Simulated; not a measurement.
# NS (doublet): one geometry, many settings at distance N1–S2 = 1.173 Å

Aim: run NS (doublet) at one geometry under a spread of methods and options, and see what each costs and gives.

Computed with an electronic-structure code, Gaussian basis. Level: the settings change from run to run.

35 further runs of the same task are left out: 1 for a mislabelled method, 11 for a known fault of the program, 19 that didn't finish, 4 set aside as unsound or not needed.

## Step 1: What is computed

The geometry derives from a PBE0/def2-TZVP stationary point (not a proven minimum). One bond is set to the value named and the two fragments are kept rigid.

2 atoms, charge 0, spin multiplicity 2.

Atoms are counted from 1 here; the program's logs count them from 0.

Bond lengths: N1–S2 1.173 Å.

## Step 2: BCCD(T)/6-31G*

Contents of in.yaml:

```yaml
crystal:
  periodic: [false, false, false]
  atoms:
    - {symbol: N, position_ang: [0.000000, 0.000000, 0.000000]}
    - {symbol: S, position_ang: [0.000000, 0.000000, 1.173000]}
basis:
  gaussian: {orbitals: "6-31G*"}
magnetization: {spin_polarized: true, initial_magnetization: 1}
hamiltonian: {xc: {name: PBE0}}
correlation: {method: bccd_t, electrons: valence, diis_vectors: 4}
```

On the command line:

```sh
dft run in.yaml --threads 1 --pin off --events-out ev --progress --plain --max-ram 2393MiB
```

Output, cut to the lines that bear on the results:

```text
Functional definition: PBE0
  name "PBE0"
  cite "Adamo & Barone, J. Chem. Phys. 110, 6158 (1999) doi:10.1063/1.478522"
  cite "Perdew, Burke & Ernzerhof, Phys. Rev. Lett. 77, 3865 (1996) doi:10.1103/PhysRevLett.77.3865"
  parent pbe
[...]
304 factors; integrals over basis functions are off by at most 9.1e-4 eV
[...]
mean field -12310.43310593 eV, -452.4000723318 hartree, gradient 2.1e-6 eV, S^2 0.752418; 0 other end points of the search recorded, 0 dependent functions left out
6 core orbitals not correlated: weight in the atoms' cores, before any rotation towards them, 1.000 or more for the frozen orbitals, at most 0.000 for the correlated occupied ones
reference -12290.25088822 eV, -451.6583895109 hartree; 6, 5 occupied and 22, 23 virtual orbitals, 304 factors
second order -6.89848932 eV of doubles, -0.10622752 eV of singles
cycle   1  -7.08044053 eV  change   -7.8e-2 eV  update   5.4e-2
[...]
cycle  10  -7.28403365 eV  change   -2.9e-6 eV  update   6.1e-6
perturbative correction -0.22998790 eV, -0.0084518993 hartree
Total energy: -12297.76490977 eV, -451.9345247095 hartree
```

Wall time 0.51 s (1 thread of AMD EPYC 9R45, shared host).

From the report: ⟨S²⟩ of the determinant 0.752 (pure doublet: 0.75); correlation -7.5140 eV; largest double amplitude 0.08.

## Step 3: FCI/STO-3G

Contents of in.yaml:

```yaml
crystal:
  periodic: [false, false, false]
  atoms:
    - {symbol: N, position_ang: [0.000000, 0.000000, 0.000000]}
    - {symbol: S, position_ang: [0.000000, 0.000000, 1.173000]}
basis:
  gaussian: {orbitals: STO-3G}
magnetization: {spin_polarized: false, initial_magnetization: 1}
correlation: {method: fci, electrons: all}
scf: {lower_state_search: light}
```

Same command.

Output:

```text
Functional definition: HF
  name "HF"
  cite "Fock, Z. Phys. 61, 126 (1930) doi:10.1007/BF01340294"
  parent pbe
  exchange = exact_x
  correlation = 0
227 factors; integrals over basis functions are off by at most 2.6e-8 eV
mean field evaluation 1: about -12148.6099 eV, gradient 1.6e1 eV
mean field evaluation 2: about -12148.6381 eV, gradient 1.6e1 eV
mean field evaluation 4: about -12149.8766 eV, gradient 1.9e0 eV
mean field evaluation 8: about -12149.8919 eV, gradient 7.0e-3 eV
mean field evaluation 16: about -12149.8919 eV, gradient 3.2e-6 eV
mean field -12149.89193649 eV, -446.5002931735 hartree, gradient 4.0e-6 eV, S^2 0.750000; 2 other end points of the search recorded, 0 dependent functions left out
mean field evaluation 32: about -12149.9050 eV, gradient 8.6e-1 eV
reference -12149.89193649 eV, -446.5002931735 hartree; 12, 11 occupied and 2, 3 virtual orbitals, 227 factors
state -12152.05778351 eV, -446.5798865833 hartree
Total energy: -12152.05778351 eV, -446.5798865833 hartree
```

Run time: 0.21 s. Hardware: 1 thread of AMD EPYC 9R45, shared host.

From the report: 8,266 determinants, symmetry B2.

## Step 4: HF/6-31G

Contents of in.yaml:

```yaml
crystal:
  periodic: [false, false, false]
  atoms:
    - {symbol: N, position_ang: [0.000000, 0.000000, 0.000000]}
    - {symbol: S, position_ang: [0.000000, 0.000000, 1.173000]}
basis:
  gaussian: {orbitals: 6-31G}
magnetization: {spin_polarized: false, initial_magnetization: 1}
hamiltonian: {xc: hf}
output: {orbitals: {seedname: orbitals}}
```

Same command.

Output:

```text
Functional definition: HF
  name "HF"
  cite "Fock, Z. Phys. 61, 126 (1930) doi:10.1007/BF01340294"
  parent pbe
  exchange = exact_x
  correlation = 0
274 factors; integrals over basis functions are off by at most 8.2e-5 eV
mean field evaluation 1: about -12283.4143 eV, gradient 2.8e1 eV
mean field evaluation 2: about -12283.6325 eV, gradient 2.8e1 eV
mean field evaluation 4: about -12285.6689 eV, gradient 1.8e0 eV
mean field evaluation 8: about -12285.6954 eV, gradient 1.8e-1 eV
mean field evaluation 16: about -12270.2530 eV, gradient 3.0e1 eV
mean field -12285.69557901 eV, -451.4909849850 hartree, gradient 8.8e-5 eV, S^2 0.750000; 0 other end points of the search recorded, 0 dependent functions left out
reference -12285.69557901 eV, -451.4909849850 hartree; 12, 11 occupied and 10, 11 virtual orbitals, 274 factors
Total energy: -12285.69557901 eV, -451.4909849850 hartree
```

It took 0.09 s on 1 thread of AMD EPYC 9R45, shared host.

## Step 5: CCSDT on UHF/6-31G

Contents of in.yaml:

```yaml
crystal:
  periodic: [false, false, false]
  atoms:
    - {symbol: N, position_ang: [0.000000, 0.000000, 0.000000]}
    - {symbol: S, position_ang: [0.000000, 0.000000, 1.173000]}
basis:
  gaussian: {orbitals: 6-31G}
magnetization: {spin_polarized: true, initial_magnetization: 1}
correlation: {method: ccsdt, electrons: outside_noble_gas}
accuracy: high
```

Same command.

Output, cut to the lines that bear on the results:

```text
Functional definition: HF
  name "HF"
  cite "Fock, Z. Phys. 61, 126 (1930) doi:10.1007/BF01340294"
  parent pbe
[...]
468 factors; integrals over basis functions are off by at most 3.3e-9 eV
[...]
mean field -12285.77580268 eV, -451.4939331507 hartree, gradient 5.7e-8 eV, S^2 0.758459; 1 other end points of the search recorded, 0 dependent functions left out
6 core orbitals not correlated: weight in the atoms' cores, before any rotation towards them, 1.000 or more for the frozen orbitals, at most 0.000 for the correlated occupied ones
reference -12285.77580268 eV, -451.4939331507 hartree; 6, 5 occupied and 10, 11 virtual orbitals, 468 factors
second order -3.80394869 eV of doubles, -0.00000000 eV of singles
cycle   1  -3.82812233 eV  change   -2.4e-2 eV  update   6.2e-2
[...]
cycle  23  -4.09497354 eV  change   3.7e-10 eV  update   1.2e-9
Total energy: -12289.87077622 eV, -451.6444206525 hartree
```

Wall time 1.1 s (1 thread of AMD EPYC 9R45, shared host).

From the report: ⟨S²⟩ of the determinant 0.758 (pure doublet: 0.75); correlation -4.0950 eV; T1 0.012; largest double amplitude 0.10.

## Step 6: CCSDT(Q)/B on ROHF/cc-pVDZ

Contents of in.yaml:

```yaml
crystal:
  periodic: [false, false, false]
  atoms:
    - {symbol: N, position_ang: [0.000000, 0.000000, 0.000000]}
    - {symbol: S, position_ang: [0.000000, 0.000000, 1.173000]}
basis:
  gaussian: {orbitals: cc-pVDZ}
magnetization: {spin_polarized: false, initial_magnetization: 1}
correlation: {method: ccsdt_q_b, electrons: outside_noble_gas}
accuracy: high
```

The command is unchanged.

Output, cut to the lines that bear on the results:

```text
Functional definition: HF
  name "HF"
  cite "Fock, Z. Phys. 61, 126 (1930) doi:10.1007/BF01340294"
  parent pbe
[...]
625 factors; integrals over basis functions are off by at most 3.1e-9 eV
[...]
mean field -12290.62638809 eV, -451.6721888766 hartree, gradient 2.8e-8 eV, S^2 0.750000; 2 other end points of the search recorded, 0 dependent functions left out
6 core orbitals not correlated: weight in the atoms' cores, before any rotation towards them, 1.000 or more for the frozen orbitals, at most 0.000 for the correlated occupied ones
reference -12290.62638809 eV, -451.6721888766 hartree; 6, 5 occupied and 20, 21 virtual orbitals, 625 factors
second order -6.82965241 eV of doubles, -0.09868068 eV of singles
cycle   1  -7.10295370 eV  change   -1.7e-1 eV  update   6.7e-2
[...]
cycle  24  -7.55252116 eV  change   9.6e-10 eV  update  8.2e-10
perturbative correction -0.02064375 eV, -0.0007586436 hartree
Total energy: -12298.19955300 eV, -451.9504975537 hartree
```

Wall time 4.8 s (1 thread of AMD EPYC 9R45, shared host).

From the report: correlation -7.5732 eV; T1 0.013; largest double amplitude 0.09.

## Step 7: CCSDT(Q)/B on ROHF/def2-SVP

Contents of in.yaml:

```yaml
crystal:
  periodic: [false, false, false]
  atoms:
    - {symbol: N, position_ang: [0.000000, 0.000000, 0.000000]}
    - {symbol: S, position_ang: [0.000000, 0.000000, 1.173000]}
basis:
  gaussian: {orbitals: def2-SVP}
magnetization: {spin_polarized: false, initial_magnetization: 1}
correlation: {method: ccsdt_q_b, electrons: outside_noble_gas, diis_vectors: 2}
output: {forces: true}
```

The command is unchanged.

Output, cut to the lines that bear on the results:

```text
Functional definition: HF
  name "HF"
  cite "Fock, Z. Phys. 61, 126 (1930) doi:10.1007/BF01340294"
  parent pbe
[...]
522 factors; integrals over basis functions are off by at most 2.0e-7 eV
[...]
mean field -12286.00112834 eV, -451.5022137157 hartree, gradient 1.9e-6 eV, S^2 0.750000; 2 other end points of the search recorded, 0 dependent functions left out
[...]
6 core orbitals not correlated: weight in the atoms' cores, before any rotation towards them, 1.000 or more for the frozen orbitals, at most 0.000 for the correlated occupied ones
reference -12286.00112834 eV, -451.5022137157 hartree; 6, 5 occupied and 20, 21 virtual orbitals, 522 factors
second order -6.88826269 eV of doubles, -0.09778499 eV of singles
cycle   1  -7.15430358 eV  change   -1.7e-1 eV  update   6.8e-2
[...]
cycle  17  -7.61263951 eV  change    2.5e-7 eV  update   1.1e-6
perturbative correction -0.02010429 eV, -0.0007388190 hartree
[...]
Total energy: -12293.63387214 eV, -451.7827118767 hartree
Atom 0 at     0.000000     0.000000     0.000000 Å, force     0.000000     0.000000   -56.231406 eV/Å
Atom 1 at     0.000000     0.000000     1.173000 Å, force    -0.000000     0.000000    56.231406 eV/Å
Dipole moment:     0.000000    -0.000000     0.445977 e Å
```

Wall time 26 s (1 thread of AMD EPYC 9R45, shared host); peak memory 0.72 GiB.

From the report: correlation -7.6327 eV; T1 0.013; largest double amplitude 0.10.

## Step 8: The runs in one table

Where basis and cores are those of an earlier FCI/6-31G run (-12289.8875 eV), and the state is the same kind, the miss against it is given.

| level | correlated | functions | energy (eV) | from FCI (meV) | time |
| --- | --- | --- | --- | --- | --- |
| BCCD(T)/6-31G* (on PBE0 orbitals) | valence | 34 | -12297.7649 |  | 0.51 s |
| FCI/STO-3G | all | 14 | -12152.0578 |  | 0.21 s |
| HF/6-31G |  | 22 | -12285.6956 | 4192.0 | 0.09 s |
| CCSDT on UHF/6-31G | outside noble gas | 22 | -12289.8708 | 16.8 | 1.1 s |
| CCSDT(Q)/B on ROHF/cc-pVDZ | outside noble gas | 32 | -12298.1996 |  | 4.8 s |
| CCSDT(Q)/B on ROHF/def2-SVP | outside noble gas | 32 | -12293.6339 |  | 26 s |

## Step 9: Summary of results

```
quantity                              value
    runs                                  6
quickest                   HF/6-31G, 0.09 s
 slowest  CCSDT(Q)/B on ROHF/def2-SVP, 26 s
```

In words: Total energies in different bases, with other cores or another treatment of relativity can't be set against each other. CCSDT(Q)/B on ROHF/def2-SVP took 289 times as long as HF/6-31G; the jobs differ in more than the method. Hartree-Fock, CASSCF and CASCI lack dynamic correlation by design.
